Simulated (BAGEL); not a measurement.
# PBE0/6-31G(d) (density fitting with cc-pvqz-jkfit, spherical functions) run of C5H9N (pivalonitrile)

Aim: the energy change on altering one bond length of C5H9N (pivalonitrile) at PBE0/6-31G* (density fitting with cc-pvqz-jkfit, spherical functions), from 2 runs. 

Program for the calculation: BAGEL 1.2.2.

2 further runs of the same task are left out: 1 that didn't finish, 1 set aside as unsound or not needed.

**Experimental background.**

From NIST CCCBDB, for the gas: dipole moment 3.95 D.

The runs below are set against these values where they give the same quantity.

## 1. Starting point

C5H9N: 15 atoms, total charge 0, spin state singlet. SMILES: `CC(C)(C)C#N`. The shape is that of a PBE0-D4/def2-TZVP optimisation.

Bond lengths: C1–C2 1.531 Å, C2–C3 1.531 Å, C2–C4 1.531 Å, C2–C5 1.466 Å, C5–N6 1.150 Å, C1–H7 1.093 Å, C1–H8 1.091 Å, C1–H9 1.091 Å, C3–H10 1.091 Å, C3–H11 1.093 Å, C3–H12 1.091 Å, C4–H13 1.091 Å, C4–H14 1.093 Å, C4–H15 1.091 Å. Some angles: C1–C2–C3 110.4°, C1–C2–C4 110.4°, C1–C2–C5 108.6°, C3–C2–C4 110.4°, C3–C2–C5 108.6°, C4–C2–C5 108.6°, C2–C5–N6 180.0°, C2–C1–H7 109.3°, C2–C1–H8 111.1°, C2–C1–H9 111.1°.

## 2. The energy at PBE0/6-31G(d) (density fitting with cc-pvqz-jkfit, spherical functions)

File dft.json:

```json
{ "bagel" : [

{
  "title" : "molecule",
  "basis" : "6-31gs.json",
  "df_basis" : "cc-pvqz-jkfit",
  "angstrom" : true,
  "geometry" : [
    { "atom" : "C", "xyz" : [      -0.570320,      -0.557460,       1.247450 ] },
    { "atom" : "C", "xyz" : [      -0.057950,       0.186120,       0.011010 ] },
    { "atom" : "C", "xyz" : [       1.472110,       0.153660,      -0.034410 ] },
    { "atom" : "C", "xyz" : [      -0.641880,      -0.431590,      -1.262420 ] },
    { "atom" : "C", "xyz" : [      -0.492870,       1.583980,       0.093630 ] },
    { "atom" : "N", "xyz" : [      -0.833980,       2.680430,       0.158520 ] },
    { "atom" : "H", "xyz" : [      -0.252250,      -1.601440,       1.197460 ] },
    { "atom" : "H", "xyz" : [      -1.659980,      -0.529960,       1.298830 ] },
    { "atom" : "H", "xyz" : [      -0.171850,      -0.117930,       2.163310 ] },
    { "atom" : "H", "xyz" : [       1.850770,       0.692510,      -0.904480 ] },
    { "atom" : "H", "xyz" : [       1.808650,      -0.883880,      -0.096200 ] },
    { "atom" : "H", "xyz" : [       1.901360,       0.603760,       0.862200 ] },
    { "atom" : "H", "xyz" : [      -0.295270,       0.098740,      -2.150890 ] },
    { "atom" : "H", "xyz" : [      -0.323950,      -1.474260,      -1.335440 ] },
    { "atom" : "H", "xyz" : [      -1.732620,      -0.402690,      -1.248560 ] }
  ]
},

{ "title" : "ks", "xc_func" : "pbe0" },

{ "title" : "print", "file" : "orbitals.molden", "orbitals" : true }

]}
```

The basis set 6-31G* is read from a file made from the Basis Set Exchange's data (not shown).

On the command line:

```
$ BAGEL_NUM_THREADS=1 BAGEL dft.json > dft.out
```

Log:

```text
* using 1 threads per process

  ===============================================================
  ===============================================================

  *** Geometry ***

  { "atom" : "C", "xyz" : [     -1.077749,     -1.053447,      2.357339 ] },
  { "atom" : "C", "xyz" : [     -0.109510,      0.351716,      0.020806 ] },
  { "atom" : "C", "xyz" : [      2.781885,      0.290375,     -0.065025 ] },
  { "atom" : "C", "xyz" : [     -1.212977,     -0.815587,     -2.385628 ] },
  { "atom" : "C", "xyz" : [     -0.931389,      2.993288,      0.176935 ] },
  { "atom" : "N", "xyz" : [     -1.575994,      5.065279,      0.299559 ] },
  { "atom" : "H", "xyz" : [     -0.476683,     -3.026283,      2.262871 ] },
  { "atom" : "H", "xyz" : [     -3.136908,     -1.001479,      2.454433 ] },
  { "atom" : "H", "xyz" : [     -0.324749,     -0.222855,      4.088063 ] },
  { "atom" : "H", "xyz" : [      3.497448,      1.308654,     -1.709219 ] },
  { "atom" : "H", "xyz" : [      3.417853,     -1.670291,     -0.181792 ] },
  { "atom" : "H", "xyz" : [      3.593050,      1.140941,      1.629322 ] },
  { "atom" : "H", "xyz" : [     -0.557979,      0.186592,     -4.064593 ] },
  { "atom" : "H", "xyz" : [     -0.612177,     -2.785948,     -2.523616 ] },
  { "atom" : "H", "xyz" : [     -3.274177,     -0.760974,     -2.359436 ] },

  Number of auxiliary basis functions:     1095

  Since a DF basis is specified, we compute 2- and 3-index integrals:
    o Being stored without compression. Storage requirement is 0.091 GB

  Number of basis functions:      102
  Number of electrons      :       46

    * METHOD: MOLECULE                             5.32

  *** Kohn-Sham DFT ***

    * Removing 33263 points whose weight is below 1.00e-10
    * Grid points: 190327

  === Nuclear Repulsion ===
   228.2176710565

       - DIIS with orbital gradients will be used.

  === KS iteration (pbe0 / 6-31gs.json) ===
      0       -193.20901432          0.19916630           2.83
      1       -219.13836074          0.11628531           2.89
      2       -197.26531570          0.24653113           2.04
      3       -234.18046208          0.14000377           2.32
      4       -244.92672970          0.09685498           3.00
      5       -242.95649149          0.09809119           3.11
      6       -248.48798749          0.05432426           3.10
      7       -250.01121814          0.02088047           3.10
      8       -250.36319120          0.00491998           3.08
      9       -250.38268516          0.00105239           3.10
     10       -250.38321369          0.00049078           3.04
     11       -250.38335636          0.00003604           3.15
     12       -250.38335687          0.00002327           3.14
     13       -250.38335722          0.00000307           2.68
     14       -250.38335723          0.00000101           2.78
     15       -250.38335723          0.00000039           3.00
     16       -250.38335723          0.00000020           3.03
     17       -250.38335723          0.00000003           3.15
     18       -250.38335723          0.00000001           3.02
    * SCF iteration converged.

    * Permanent dipole moment:
           (   -0.461808,     1.484275,     0.087799) a.u.

    * METHOD: KS                                  60.20

    * METHOD: PRINT                                0.08

  ===============================================================
```

It took 66 s on 1 thread of AMD EPYC, shared host; peak memory 0.89 GiB.

## 3. The distorted shape, same level

File input.json:

```json
{ "bagel": [

{
  "title": "molecule",
  "basis": "6-31gs.json",
  "df_basis": "cc-pvqz-jkfit",
  "angstrom": true,
  "geometry": [
    { "atom": "C", "xyz": [       0.738604,      -0.592141,       1.230818 ] },
    { "atom": "C", "xyz": [       1.250974,       0.151439,      -0.005622 ] },
    { "atom": "C", "xyz": [       2.781034,       0.118979,      -0.051042 ] },
    { "atom": "C", "xyz": [       0.667044,      -0.466271,      -1.279052 ] },
    { "atom": "C", "xyz": [       0.816054,       1.549299,       0.076998 ] },
    { "atom": "N", "xyz": [       0.474944,       2.645749,       0.141888 ] },
    { "atom": "H", "xyz": [       1.056674,      -1.636121,       1.180828 ] },
    { "atom": "H", "xyz": [      -0.351056,      -0.564641,       1.282198 ] },
    { "atom": "H", "xyz": [       1.137074,      -0.152611,       2.146678 ] },
    { "atom": "H", "xyz": [       3.159694,       0.657829,      -0.921112 ] },
    { "atom": "H", "xyz": [       3.117574,      -0.918561,      -0.112832 ] },
    { "atom": "H", "xyz": [       3.210284,       0.569079,       0.845568 ] },
    { "atom": "H", "xyz": [       1.013654,       0.064059,      -2.167522 ] },
    { "atom": "H", "xyz": [       0.984974,      -1.508941,      -1.352072 ] },
    { "atom": "H", "xyz": [      -1.732620,      -0.402690,      -1.248560 ] }
  ]
},

{
  "title": "ks",
  "xc_func": "pbe0"
},

{
  "title": "print",
  "file": "orbitals.molden",
  "orbitals": true
}

]}
```

The basis set 6-31G* is read from a file made from the Basis Set Exchange's data (not shown).

On the command line:

```
$ BAGEL_NUM_THREADS=1 BAGEL input.json > input.out
```

Log:

```text
* using 1 threads per process

  ===============================================================
  ===============================================================

  *** Geometry ***

  { "atom" : "C", "xyz" : [      1.395759,     -1.118984,      2.325909 ] },
  { "atom" : "C", "xyz" : [      2.363998,      0.286178,     -0.010624 ] },
  { "atom" : "C", "xyz" : [      5.255393,      0.224838,     -0.096455 ] },
  { "atom" : "C", "xyz" : [      1.260530,     -0.881124,     -2.417058 ] },
  { "atom" : "C", "xyz" : [      1.542119,      2.927751,      0.145505 ] },
  { "atom" : "N", "xyz" : [      0.897514,      4.999741,      0.268129 ] },
  { "atom" : "H", "xyz" : [      1.996824,     -3.091821,      2.231442 ] },
  { "atom" : "H", "xyz" : [     -0.663400,     -1.067017,      2.423003 ] },
  { "atom" : "H", "xyz" : [      2.148758,     -0.288393,      4.056633 ] },
  { "atom" : "H", "xyz" : [      5.970956,      1.243117,     -1.740649 ] },
  { "atom" : "H", "xyz" : [      5.891361,     -1.735829,     -0.213222 ] },
  { "atom" : "H", "xyz" : [      6.066558,      1.075403,      1.597892 ] },
  { "atom" : "H", "xyz" : [      1.915528,      0.121054,     -4.096023 ] },
  { "atom" : "H", "xyz" : [      1.861331,     -2.851485,     -2.555046 ] },
  { "atom" : "H", "xyz" : [     -3.274177,     -0.760974,     -2.359436 ] },

  Number of auxiliary basis functions:     1095

  Since a DF basis is specified, we compute 2- and 3-index integrals:
    o Being stored without compression. Storage requirement is 0.091 GB

  Number of basis functions:      102
  Number of electrons      :       46

    * METHOD: MOLECULE                             4.63

  *** Kohn-Sham DFT ***

    * Removing 32083 points whose weight is below 1.00e-10
    * Grid points: 191507

  === Nuclear Repulsion ===
   224.8463412577

       - DIIS with orbital gradients will be used.

  === KS iteration (pbe0 / 6-31gs.json) ===
      0       -194.32522676          0.18528835           2.21
      1       -208.66382938          0.10634097           2.65
      2       -175.45840940          0.19913432           2.89
      3       -227.88124805          0.12754215           2.94
      4       -236.80416625          0.11535653           2.13
      5       -243.01323222          0.08902801           2.47
      6       -244.61847938          0.08174179           2.81
      7       -213.56435902          0.11752905           2.72
      8       -241.48808322          0.08131979           2.15
      9       -249.74823508          0.02318235           2.35
     10       -249.52430697          0.02811333           2.13
     11       -250.09162477          0.01112859           2.29
     12       -250.14085094          0.00790623           2.20
     13       -250.15446669          0.00696594           2.68
     14       -250.19760598          0.00120354           3.14
     15       -250.19866195          0.00048665           2.77
     16       -250.19883756          0.00026691           2.43
     17       -250.19887917          0.00004001           2.77
     18       -250.19887970          0.00002784           2.78
     19       -250.19887977          0.00002689           2.45
     20       -250.19888021          0.00000610           3.06
     21       -250.19888024          0.00000255           2.55
     22       -250.19888024          0.00000152           2.09
     23       -250.19888024          0.00000051           2.07
     24       -250.19888024          0.00000010           2.11
     25       -250.19888024          0.00000008           2.41
     26       -250.19888024          0.00000005           2.19
     27       -250.19888024          0.00000003           2.48
     28       -250.19888024          0.00000001           2.74
     29       -250.19888024          0.00000000           2.59
    * SCF iteration converged.

    * Permanent dipole moment:
           (   -1.067068,     1.422133,    -0.017974) a.u.

    * METHOD: KS                                  79.30

    * METHOD: PRINT                                0.09

  ===============================================================
```

Wall time 85 s (1 thread of AMD EPYC, shared host); peak memory 0.89 GiB.

## 4. What came out

At PBE0/6-31G* (density fitting with cc-pvqz-jkfit, spherical functions):

```
                                                          quantity          value
                                         first shape: total energy  -250.38336 Eh
                                        first shape: dipole moment         3.96 D
                                          first shape: HOMO energy       -8.94 eV
                                          first shape: LUMO energy        1.51 eV
                                        first shape: HOMO–LUMO gap       10.45 eV
                                     distorted shape: total energy  -250.19888 Eh
                                    distorted shape: dipole moment         4.52 D
                                      distorted shape: HOMO energy       -7.30 eV
                                      distorted shape: LUMO energy       -3.08 eV
                                    distorted shape: HOMO–LUMO gap        4.22 eV
energy change with the C4–H15 bond stretched from 1.091 to 2.401 Å       5.020 eV
```

**Reading.** With the C4–H15 bond stretched from 1.091 to 2.401 Å the energy rises by 5.02 eV (116 kcal/mol). The first shape isn't relaxed at this level, so the change isn't measured from a minimum. A restricted reference can't describe the breaking bond well at this length. Experiment gives 3.95 D for the dipole moment (NIST CCCBDB), so the computed value is within 0.01 D.
